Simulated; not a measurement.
# C₃H₅Cl: single points with varied inputs, part 2 of 2

Gaussian basis; the settings change from run to run.

## (7) PBE0/def2-TZVP

Set apart from the defaults: density fitting with cc-pVTZ-jkfit, the search for lower states set to full.

in.yaml

```yaml
crystal:
  periodic: [false, false, false]
  atoms:
    - {symbol: C, position_ang: [-0.032110, 0.963734, -0.618222]}
    - {symbol: C, position_ang: [0.566177, -0.193845, 0.106879]}
    - {symbol: C, position_ang: [-0.109597, -1.142076, 0.737066]}
    - {symbol: Cl, position_ang: [-1.831574, -1.171197, 0.809167]}
    - {symbol: H, position_ang: [-0.690413, 0.625554, -1.423420]}
    - {symbol: H, position_ang: [-0.643944, 1.573628, 0.052431]}
    - {symbol: H, position_ang: [0.737846, 1.601045, -1.051915]}
    - {symbol: H, position_ang: [1.647916, -0.287199, 0.133625]}
    - {symbol: H, position_ang: [0.355700, -1.969664, 1.254400]}
basis:
  gaussian: {orbitals: def2-TZVP, fitting: {mean_field: cc-pVTZ-jkfit}}
hamiltonian: {xc: {name: PBE0}}
scf: {lower_state_search: full}
```

Launch:

```bash
> dft run in.yaml --threads 4 --pin off --events-out ev --progress --plain --max-ram 10444MiB
```

What it wrote:

```text
Functional definition: PBE0
  name "PBE0"
  cite "Adamo & Barone, J. Chem. Phys. 110, 6158 (1999) doi:10.1063/1.478522"
  cite "Perdew, Burke & Ernzerhof, Phys. Rev. Lett. 77, 3865 (1996) doi:10.1103/PhysRevLett.77.3865"
  parent pbe
  parameter a = 0.25
  parameter kappa = 0.804
  parameter beta = 0.06672455060314922
  exchange = (1 - a)*pbe_x(kappa = kappa, mu = beta*pi^2/3) + a*exact_x
  correlation = pbe_c(beta = beta)
508 factors; integrals over basis functions are off by at most 3.8e-1 eV
mean field evaluation 1: about -15700.0898 eV, gradient 5.8e1 eV
mean field evaluation 2: about -15700.0890 eV, gradient 5.8e1 eV
mean field evaluation 4: about -15707.9821 eV, gradient 9.1e0 eV
mean field evaluation 8: about -15708.1769 eV, gradient 6.7e-2 eV
mean field -15708.17742994 eV, -577.2648731651 hartree, gradient 4.6e-5 eV, S^2 0.000000; 0 other end points of the search recorded, 0 dependent functions left out
reference -15708.17745716 eV, -577.2648741657 hartree; 20, 20 occupied and 140, 140 virtual orbitals, 508 factors
Total energy: -15708.17745716 eV, -577.2648741657 hartree
```

Wall time 0.9 s (4 threads of Arm Neoverse V2, shared host).

## (8) wPBEh/x2c-TZVPPall

This run has atoms shaken by 0.08 Å.

in.yaml

```yaml
crystal:
  periodic: [false, false, false]
  atoms:
    - {symbol: C, position_ang: [0.006487, 0.980590, -0.677466]}
    - {symbol: C, position_ang: [0.628790, -0.356655, 0.144300]}
    - {symbol: C, position_ang: [-0.158677, -1.115345, 0.806893]}
    - {symbol: Cl, position_ang: [-1.657595, -1.237690, 0.835956]}
    - {symbol: H, position_ang: [-0.766250, 0.685135, -1.458255]}
    - {symbol: H, position_ang: [-0.592260, 1.791391, 0.122200]}
    - {symbol: H, position_ang: [0.753810, 1.524973, -1.002942]}
    - {symbol: H, position_ang: [1.744057, -0.365326, 0.110740]}
    - {symbol: H, position_ang: [0.449352, -2.003150, 1.234318]}
basis:
  gaussian: {orbitals: x2c-TZVPPall}
hamiltonian: {xc: {name: wPBEh}}
```

The command is unchanged.

What it wrote:

```text
Functional definition: wPBEh
  name "wPBEh"
  cite "Heyd, Scuseria & Ernzerhof, J. Chem. Phys. 118, 8207 (2003) doi:10.1063/1.1564060"
  cite "Krukau, Vydrov, Izmaylov & Scuseria, J. Chem. Phys. 125, 224106 (2006) doi:10.1063/1.2404663"
  cite "Heyd & Scuseria, J. Chem. Phys. 120, 7274 (2004) doi:10.1063/1.1668634"
  cite "Ernzerhof & Perdew, J. Chem. Phys. 109, 3313 (1998) doi:10.1063/1.476928"
  cite "Perdew, Burke & Ernzerhof, Phys. Rev. Lett. 77, 3865 (1996) doi:10.1103/PhysRevLett.77.3865"
  parent pbe
  parameter a = 0.25
  parameter omega = 0.11/bohr
  exchange = wpbe_x - a*pbe_x_sr(omega) + a*exact_x_sr(omega)
  correlation = pbe_c
1139 factors; their error is unknown
99 factors; integrals over basis functions are off by at most 5.1e-7 eV
mean field evaluation 1: about -15736.2655 eV, gradient 6.5e1 eV
mean field evaluation 2: about -15723.5698 eV, gradient 9.3e1 eV
mean field evaluation 4: about -15746.3185 eV, gradient 9.6e0 eV
mean field evaluation 8: about -15746.5392 eV, gradient 1.6e-1 eV
mean field evaluation 16: about -15746.5674 eV, gradient 2.7e-4 eV
mean field -15746.56741296 eV, -578.6756790194 hartree, gradient 3.7e-5 eV, S^2 0.000000; 0 other end points of the search recorded, 0 dependent functions left out
reference -15746.56744985 eV, -578.6756803753 hartree; 20, 20 occupied and 185, 185 virtual orbitals, 1139 factors
Total energy: -15746.56744985 eV, -578.6756803753 hartree
Relativity: scalar
```

Run time: 1.8 s. Hardware: 4 threads of Arm Neoverse V2, shared host.

## (9) B2GP-PLYP/def2-mTZVP

This run has charge -1, multiplicity 2.

in.yaml

```yaml
crystal:
  periodic: [false, false, false]
  atoms:
    - {symbol: C, position_ang: [-0.032110, 0.963734, -0.618222]}
    - {symbol: C, position_ang: [0.566177, -0.193845, 0.106879]}
    - {symbol: C, position_ang: [-0.109597, -1.142076, 0.737066]}
    - {symbol: Cl, position_ang: [-1.831574, -1.171197, 0.809167]}
    - {symbol: H, position_ang: [-0.690413, 0.625554, -1.423420]}
    - {symbol: H, position_ang: [-0.643944, 1.573628, 0.052431]}
    - {symbol: H, position_ang: [0.737846, 1.601045, -1.051915]}
    - {symbol: H, position_ang: [1.647916, -0.287199, 0.133625]}
    - {symbol: H, position_ang: [0.355700, -1.969664, 1.254400]}
basis:
  gaussian: {orbitals: def2-mTZVP}
total_charge: -1
magnetization: {spin_polarized: true, initial_magnetization: 1}
hamiltonian: {xc: {name: B2GP-PLYP}}
output: {forces: true}
```

Same command.

What it wrote:

```text
Functional definition: B2GP-PLYP
  name "B2GP-PLYP"
  cite "Karton, Tarnopolsky, Lamère, Schatz & Martin, J. Phys. Chem. A 112, 12868 (2008) doi:10.1021/jp801805p"
  cite "Becke, Phys. Rev. A 38, 3098 (1988) doi:10.1103/PhysRevA.38.3098"
  cite "Lee, Yang & Parr, Phys. Rev. B 37, 785 (1988) doi:10.1103/PhysRevB.37.785"
  parameter a = 0.65
  parameter c = 0.36
  exchange = (1 - a)*b88_x + a*exact_x
  correlation = (1 - c)*lyp_c + c*(mp2_os + mp2_ss)
892 factors; integrals over basis functions are off by at most 1.3e-3 eV
mean field evaluation 1: about -15694.2284 eV, gradient 2.3e1 eV
mean field evaluation 2: about -15694.2307 eV, gradient 2.3e1 eV
mean field evaluation 4: about -15696.9843 eV, gradient 2.3e0 eV
mean field evaluation 8: about -15697.0208 eV, gradient 1.3e-1 eV
mean field evaluation 16: about -15697.0213 eV, gradient 5.9e-4 eV
mean field evaluation 32: about -15697.0149 eV, gradient 5.5e-1 eV
mean field -15697.02126697 eV, -576.8548917378 hartree, gradient 4.4e-6 eV, S^2 0.758479; 4 other end points of the search recorded, 0 dependent functions left out
8 core orbitals not correlated: weight in the atoms' cores, before any rotation towards them, 1.000 or more for the frozen orbitals, at most 0.000 for the correlated occupied ones
reference -15697.02138672 eV, -576.8548961386 hartree; 13, 12 occupied and 73, 74 virtual orbitals, 892 factors
second order -17.36039702 eV of doubles, -0.00000000 eV of singles
the calculation of the forces begins
Total energy: -15703.27112964 eV, -577.0845699549 hartree
Atom 0 at    -0.032110     0.963734    -0.618222 Å, force     0.444865    -0.674327     0.420404 eV/Å
Atom 1 at     0.566177    -0.193845     0.106879 Å, force     2.921705     3.588293    -2.398499 eV/Å
Atom 2 at    -0.109597    -1.142076     0.737066 Å, force    -0.523401    -3.678959     2.380215 eV/Å
Atom 3 at    -1.831574    -1.171197     0.809167 Å, force    -1.955340    -0.072315     0.107204 eV/Å
Atom 4 at    -0.690413     0.625554    -1.423420 Å, force    -0.354665     0.187719    -0.365727 eV/Å
Atom 5 at    -0.643944     1.573628     0.052431 Å, force    -0.344157     0.422142    -0.003925 eV/Å
Atom 6 at     0.737846     1.601045    -1.051915 Å, force     0.041949     0.034960    -0.023541 eV/Å
Atom 7 at     1.647916    -0.287199     0.133625 Å, force    -0.026649     0.141062    -0.089438 eV/Å
Atom 8 at     0.355700    -1.969664     1.254400 Å, force    -0.204307     0.051426    -0.026691 eV/Å
Dipole moment:    -0.250071     0.026983    -0.009532 e Å
```

Wall time 4.7 s (4 threads of Arm Neoverse V2, shared host).

Largest force 5.212 eV/Å, ⟨S²⟩ 0.758.

## (10) BHLYP/def2-TZVPD

Options: finite nuclei, high accuracy.

in.yaml: that of step 9 with these lines changed.

```diff
@@ -13,6 +13,5 @@
 basis:
-  gaussian: {orbitals: def2-mTZVP}
-total_charge: -1
-magnetization: {spin_polarized: true, initial_magnetization: 1}
-hamiltonian: {xc: {name: B2GP-PLYP}}
+  gaussian: {orbitals: def2-TZVPD, nuclear_model: gaussian}
+hamiltonian: {xc: {name: BHLYP}}
+accuracy: high
 output: {forces: true}
```

Same command.

What it wrote:

```text
Functional definition: BHLYP
  name "BHLYP"
  cite "Becke, J. Chem. Phys. 98, 1372 (1993) doi:10.1063/1.464304"
  cite "Becke, Phys. Rev. A 38, 3098 (1988) doi:10.1103/PhysRevA.38.3098"
  cite "Lee, Yang & Parr, Phys. Rev. B 37, 785 (1988) doi:10.1103/PhysRevB.37.785"
  parameter a = 0.5
  exchange = (1 - a)*b88_x + a*exact_x
  correlation = lyp_c
3306 factors; integrals over basis functions are off by at most 4.1e-9 eV
mean field evaluation 1: about -15708.8658 eV, gradient 4.6e1 eV
mean field evaluation 2: about -15709.2817 eV, gradient 4.3e1 eV
mean field evaluation 4: about -15713.8785 eV, gradient 2.4e0 eV
mean field evaluation 8: about -15714.1839 eV, gradient 2.3e-1 eV
mean field evaluation 16: about -15714.1840 eV, gradient 5.2e-5 eV
mean field -15714.18402517 eV, -577.4856114684 hartree, gradient 1.1e-8 eV, S^2 0.000000; 0 other end points of the search recorded, 0 dependent functions left out
the calculation of the forces begins
reference -15714.18405482 eV, -577.4856125580 hartree; 20, 20 occupied and 182, 182 virtual orbitals, 3306 factors
Total energy: -15714.18405482 eV, -577.4856125580 hartree
Atom 0 at    -0.032110     0.963734    -0.618222 Å, force    -0.146372     0.223540    -0.138363 eV/Å
Atom 1 at     0.566177    -0.193845     0.106879 Å, force     0.005066    -0.452854     0.291203 eV/Å
Atom 2 at    -0.109597    -1.142076     0.737066 Å, force     0.520931     0.170779    -0.126040 eV/Å
Atom 3 at    -1.831574    -1.171197     0.809167 Å, force    -0.082978    -0.021546     0.016161 eV/Å
Atom 4 at    -0.690413     0.625554    -1.423420 Å, force     0.186510     0.093429     0.205977 eV/Å
Atom 5 at    -0.643944     1.573628     0.052431 Å, force     0.174272    -0.152667    -0.179473 eV/Å
Atom 6 at     0.737846     1.601045    -1.051915 Å, force    -0.191100    -0.171360     0.116331 eV/Å
Atom 7 at     1.647916    -0.287199     0.133625 Å, force    -0.324970     0.032393    -0.011497 eV/Å
Atom 8 at     0.355700    -1.969664     1.254400 Å, force    -0.141358     0.278287    -0.174301 eV/Å
Dipole moment:     0.311940     0.107734    -0.078815 e Å
```

Run time: 12 s. Hardware: 4 threads of Arm Neoverse V2, shared host; peak memory 1.1 GiB.

Largest force 0.563 eV/Å, dipole 1.63 D.

## (11) The runs in one table

```csv
level,charge,multiplicity,geometry,functions,energy (eV),time
wB97/ANO-RCC-VTZP,0,1,relaxed,194,-15755.953,6 s
BLYP/cc-pVTZ,0,1,relaxed,194,-15749.977,1.2 s
B2PLYP/def2-SVPD,0,1,relaxed,127,-15701.243,2.3 s
HF/6-31G,0,1,"relaxed, point charge",50,-15671.249,0.25 s
r2SCANh/6-31++G**,0,1,relaxed,110,-15711.439,1.6 s
PBE0/def2-TZVP,0,1,relaxed,160,-15708.177,0.9 s
wPBEh/x2c-TZVPPall,0,1,shaken,205,-15746.567,1.8 s
B2GP-PLYP/def2-mTZVP,-1,2,relaxed,94,-15703.271,4.7 s
BHLYP/def2-TZVPD,0,1,relaxed,202,-15714.184,12 s
```

## (12) Summary of results

The summary covers parts 1 to 2.

| quantity | value |
| --- | --- |
| runs | 9 |
| quickest | HF/6-31G, 0.25 s |
| slowest | BHLYP/def2-TZVPD, 12 s |
| spread of total energies, same state and geometry | 54.7 eV |
| dipole, same state and geometry | 1.57 to 1.64 D |

What this shows: BHLYP/def2-TZVPD took 46 times as long as HF/6-31G. The jobs differ in tasks and options as well as level. Total energies at one charge and spin differ by 55 eV between levels, so only differences within one level mean anything. Some of these runs are scalar-relativistic and others not, which shifts the totals of all-electron atoms past neon by eV; core potentials, where a basis has them, take the core out of the total altogether. At the PBE0-D4/def2-TZVP geometry and in the same state, runs without warnings or point charges leave forces up to 0.66 eV/Å (B2PLYP/def2-SVPD). At that geometry and state the dipole changes by 4 % between the lowest and highest value.
